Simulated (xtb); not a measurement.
xtb input (GFN2-xTB):

```bash
xtb mol.xyz --gfn 2 --sp --chrg 0 --uhf 2
```
mol.xyz:
```
6

C     -0.71993907    -0.04380357    -0.00540404
C      0.71993907     0.04380357     0.00540404
H     -1.33153966     0.49433659     0.71319632
H     -1.25097276    -0.65146555    -0.73258128
H      1.33086456    -0.64327154     0.58396641
H      1.25164786     0.80040050    -0.56458145
```

Output:

```
-----------------------------------------------------------
     |                   =====================                   |
     |                           x T B                           |
     |                   =====================                   |
     |                         S. Grimme                         |
     |          Mulliken Center for Theoretical Chemistry        |
     |                    University of Bonn                     |
      -----------------------------------------------------------

   xtb is free software: you can redistribute it and/or modify it under
   the terms of the GNU Lesser General Public License as published by
   the Free Software Foundation, either version 3 of the License, or
   (at your option) any later version.

   xtb is distributed in the hope that it will be useful,
   but WITHOUT ANY WARRANTY; without even the implied warranty of
   MERCHANTABILITY or FITNESS FOR A PARTICULAR PURPOSE.  See the
   GNU Lesser General Public License for more details.

   Cite this work as:
   * C. Bannwarth, E. Caldeweyher, S. Ehlert, A. Hansen, P. Pracht,
     J. Seibert, S. Spicher, S. Grimme, WIREs Comput. Mol. Sci., 2020, 11,
     e01493. DOI: 10.1002/wcms.1493

   for GFN2-xTB:
   * C. Bannwarth, S. Ehlert and S. Grimme., J. Chem. Theory Comput., 2019,
     15, 1652-1671. DOI: 10.1021/acs.jctc.8b01176
   for GFN1-xTB:
   * S. Grimme, C. Bannwarth, P. Shushkov, J. Chem. Theory Comput., 2017,
     13, 1989-2009. DOI: 10.1021/acs.jctc.7b00118
   for GFN0-xTB:
   * P. Pracht, E. Caldeweyher, S. Ehlert, S. Grimme, ChemRxiv, 2019, preprint.
     DOI: 10.26434/chemrxiv.8326202.v1
   for GFN-FF:
   * S. Spicher and S. Grimme, Angew. Chem. Int. Ed., 2020, 59, 15665-15673.
     DOI: 10.1002/anie.202004239

   for ALPB and GBSA implicit solvation:
   * S. Ehlert, M. Stahn, S. Spicher, S. Grimme, J. Chem. Theory Comput.,
     2021, 17, 4250-4261. DOI: 10.1021/acs.jctc.1c00471

   for ddCOSMO and CPCM-X implicit solvation:
   * M. Stahn, S. Ehlert, S. Grimme, J. Phys. Chem. A,
     2023, XX, XXXX-XXXX. DOI: 10.1021/acs.jpca.3c04382

   for DFT-D4:
   * E. Caldeweyher, C. Bannwarth and S. Grimme, J. Chem. Phys., 2017,
     147, 034112. DOI: 10.1063/1.4993215
   * E. Caldeweyher, S. Ehlert, A. Hansen, H. Neugebauer, S. Spicher,
     C. Bannwarth and S. Grimme, J. Chem. Phys., 2019, 150, 154122.
     DOI: 10.1063/1.5090222
   * E. Caldeweyher, J.-M. Mewes, S. Ehlert and S. Grimme, Phys. Chem. Chem. Phys.
     2020, 22, 8499-8512. DOI: 10.1039/D0CP00502A

   for sTDA-xTB:
   * S. Grimme and C. Bannwarth, J. Chem. Phys., 2016, 145, 054103.
     DOI: 10.1063/1.4959605

   in the mass-spec context:
   * V. Asgeirsson, C. Bauer and S. Grimme, Chem. Sci., 2017, 8, 4879.
     DOI: 10.1039/c7sc00601b
   * J. Koopman and S. Grimme, ACS Omega 2019, 4, 12, 15120-15133.
     DOI: 10.1021/acsomega.9b02011

   for metadynamics refer to:
   * S. Grimme, J. Chem. Theory Comput., 2019, 155, 2847-2862
     DOI: 10.1021/acs.jctc.9b00143

   for SPH calculations refer to:
   * S. Spicher and S. Grimme, J. Chem. Theory Comput., 2021, 17, 1701-1714
     DOI: 10.1021/acs.jctc.0c01306

   for ONIOM refer to:
   * C. Plett, A. Katbashev, S. Ehlert, S. Grimme, M. Bursch,
     Phys. Chem. Chem. Phys., 2023, 25, 17860-17868. DOI: 10.1039/D3CP02178E

   for DIPRO refer to:
   * J. Kohn, N. Gildemeister, S. Grimme, D. Fazzi, A. Hansen,
     J. Chem. Phys., 2023, just accepted.

   for PTB refer to:
   * S. Grimme, M. Mueller, A. Hansen, J. Chem. Phys., 2023, 158, 124111.
     DOI: 10.1063/5.0137838

   with help from (in alphabetical order)
   P. Atkinson, C. Bannwarth, F. Bohle, G. Brandenburg, E. Caldeweyher
   M. Checinski, S. Dohm, S. Ehlert, S. Ehrlich, I. Gerasimov, C. Hölzer
   A. Katbashev, J. Kohn, J. Koopman, C. Lavigne, S. Lehtola, F. März, M. Müller,
   F. Musil, H. Neugebauer, J. Pisarek, C. Plett, P. Pracht, F. Pultar,
   J. Seibert, P. Shushkov, S. Spicher, M. Stahn, M. Steiner, T. Strunk,
   J. Stückrath, T. Rose, and J. Unsleber

   ID    Z sym.   atoms
    1    6 C      1, 2
    2    1 H      3-6

           -------------------------------------------------
          |                Calculation Setup                |
           -------------------------------------------------

           -------------------------------------------------
          |                 G F N 2 - x T B                 |
           -------------------------------------------------

        Reference                      10.1021/acs.jctc.8b01176
      * Hamiltonian:
        H0-scaling (s, p, d)           1.850000    2.230000    2.230000
        zeta-weighting                 0.500000
      * Dispersion:
        s8                             2.700000
        a1                             0.520000
        a2                             5.000000
        s9                             5.000000
      * Repulsion:
        kExp                           1.500000    1.000000
        rExp                           1.000000
      * Coulomb:
        alpha                          2.000000
        third order                    shell-resolved
        anisotropic                    true
        a3                             3.000000
        a5                             4.000000
        cn-shift                       1.200000
        cn-exp                         4.000000
        max-rad                        5.000000

          ...................................................
          :                      SETUP                      :
          :.................................................:
          :  # basis functions                  12          :
          :  # atomic orbitals                  12          :
          :  # shells                            8          :
          :  # electrons                        12          :
          :  max. iterations                   250          :
          :  Hamiltonian                  GFN2-xTB          :
          :  restarted?                      false          :
          :  GBSA solvation                  false          :
          :  PC potential                    false          :
          :  electronic temp.          300.0000000     K    :
          :  accuracy                    1.0000000          :
          :  -> integral cutoff          0.2500000E+02      :
          :  -> integral neglect         0.1000000E-07      :
          :  -> SCF convergence          0.1000000E-05 Eh   :
          :  -> wf. convergence          0.1000000E-03 e    :
          :  Broyden damping             0.4000000          :
          :  net charge                          0          :
          :  unpaired electrons                  2          :
          ...................................................

 iter      E             dE          RMSdq      gap      omega  full diag
   1     -6.2172654 -0.621727E+01  0.405E+00   10.76       0.0  T
   2     -6.2277918 -0.105264E-01  0.227E+00   10.94       1.0  T
   3     -6.2281001 -0.308341E-03  0.618E-01   10.90       1.0  T
   4     -6.2281942 -0.940627E-04  0.781E-02   10.82       1.0  T
   5     -6.2281940  0.192129E-06  0.137E-02   10.82       3.0  T
   6     -6.2281944 -0.369326E-06  0.251E-03   10.82      16.3  T
   7     -6.2281944 -0.421461E-08  0.622E-04   10.82      65.6  T
   8     -6.2281944 -0.938549E-09  0.257E-06   10.82   15858.4  T

   *** convergence criteria satisfied after 8 iterations ***

         #    Occupation            Energy/Eh            Energy/eV
      -------------------------------------------------------------
         1        2.0000           -0.5914977             -16.0955
         2        2.0000           -0.5458760             -14.8540
         3        2.0000           -0.4772287             -12.9861
         4        2.0000           -0.4772287             -12.9861
         5        2.0000           -0.4664656             -12.6932
         6        1.0000           -0.3100025              -8.4356
         7        1.0000           -0.3100025              -8.4356 (HOMO)
         8                          0.0874749               2.3803 (LUMO)
         9                          0.1901305               5.1737
        10                          0.2809889               7.6461
        11                          0.2809889               7.6461
        12                          0.3476050               9.4588
      -------------------------------------------------------------
                  HL-Gap            0.3974774 Eh           10.8159 eV
             Fermi-level           -0.2497489 Eh           -6.7960 eV

 transition dipole moment (au) for excitation:           6           7
     X       Y       Z
   0.9524   0.0580   0.0071  total (au/Debye):    0.954   2.425
 dE (eV)             :    0.000
 oscillator strength :  0.42434E-09

 SCC (total)                   0 d,  0 h,  0 min,  0.004 sec
 SCC setup                      ...        0 min,  0.000 sec (  4.499%)
 Dispersion                     ...        0 min,  0.000 sec (  1.886%)
 classical contributions        ...        0 min,  0.000 sec (  0.768%)
 integral evaluation            ...        0 min,  0.000 sec (  7.391%)
 iterations                     ...        0 min,  0.002 sec ( 48.130%)
 molecular gradient             ...        0 min,  0.001 sec ( 19.893%)
 printout                       ...        0 min,  0.001 sec ( 17.032%)

         :::::::::::::::::::::::::::::::::::::::::::::::::::::
         ::                     SUMMARY                     ::
         :::::::::::::::::::::::::::::::::::::::::::::::::::::
         :: total energy              -6.135286519298 Eh    ::
         :: gradient norm              0.020534897781 Eh/a0 ::
         :: HOMO-LUMO gap             10.815911512173 eV    ::
         ::.................................................::
         :: SCC energy                -6.228194328001 Eh    ::
         :: -> isotropic ES            0.002193213599 Eh    ::
         :: -> anisotropic ES          0.002214649462 Eh    ::
         :: -> anisotropic XC          0.008227130280 Eh    ::
         :: -> dispersion             -0.001414685984 Eh    ::
         :: repulsion energy           0.092907808703 Eh    ::
         :: add. restraining           0.000000000000 Eh    ::
         :: total charge               0.000000000000 e     ::
         :::::::::::::::::::::::::::::::::::::::::::::::::::::

           -------------------------------------------------
          |                Property Printout                |
           -------------------------------------------------

    * Orbital Energies and Occupations

         #    Occupation            Energy/Eh            Energy/eV
      -------------------------------------------------------------
         1        2.0000           -0.5914977             -16.0955
         2        2.0000           -0.5458760             -14.8540
         3        2.0000           -0.4772287             -12.9861
         4        2.0000           -0.4772287             -12.9861
         5        2.0000           -0.4664656             -12.6932
         6        1.0000           -0.3100025              -8.4356
         7        1.0000           -0.3100025              -8.4356 (HOMO)
         8                          0.0874749               2.3803 (LUMO)
         9                          0.1901305               5.1737
        10                          0.2809889               7.6461
        11                          0.2809889               7.6461
        12                          0.3476050               9.4588
      -------------------------------------------------------------
                  HL-Gap            0.3974774 Eh           10.8159 eV
             Fermi-level           -0.2497489 Eh           -6.7960 eV

     #   Z          covCN         q      C6AA      α(0)
     1   6 C        2.829    -0.100    30.516     9.052
Note: The following floating-point exceptions are signalling: IEEE_DENORMAL
normal termination of xtb
     2   6 C        2.829    -0.100    30.516     9.052
     3   1 H        0.925     0.050     2.318     2.381
     4   1 H        0.925     0.050     2.318     2.381
     5   1 H        0.925     0.050     2.318     2.381
     6   1 H        0.925     0.050     2.318     2.381

 Mol. C6AA /au·bohr⁶  :        293.535977
 Mol. C8AA /au·bohr⁸  :       6491.381724
 Mol. α(0) /au        :         27.627555

Wiberg/Mayer (AO) data.
largest (>0.10) Wiberg bond orders for each atom

 ---------------------------------------------------------------------------
     #   Z sym  total        # sym  WBO       # sym  WBO       # sym  WBO
 ---------------------------------------------------------------------------
     1   6 C    3.189 --     2 C    1.209     3 H    0.942     4 H    0.942
     2   6 C    3.189 --     1 C    1.209     5 H    0.942     6 H    0.942
     3   1 H    0.995 --     1 C    0.942
     4   1 H    0.995 --     1 C    0.942
     5   1 H    0.995 --     2 C    0.942
     6   1 H    0.995 --     2 C    0.942
 ---------------------------------------------------------------------------

Topologies differ in total number of bonds
Writing topology from bond orders to xtbtopo.mol

molecular dipole:
                 x           y           z       tot (Debye)
 q only:        0.000      -0.000       0.000
   full:        0.000      -0.000       0.000       0.000
molecular quadrupole (traceless):
                xx          xy          yy          xz          yz          zz
 q only:        0.518       0.047      -0.258       0.006       0.000      -0.260
  q+dip:        1.287       0.118      -0.640       0.015       0.001      -0.647
   full:        0.783       0.072      -0.389       0.009       0.001      -0.393

           -------------------------------------------------
          | TOTAL ENERGY               -6.135286519298 Eh   |
          | GRADIENT NORM               0.020534897781 Eh/α |
          | HOMO-LUMO GAP              10.815911512173 eV   |
           -------------------------------------------------

------------------------------------------------------------------------
------------------------------------------------------------------------
 total:
 SCF:
```
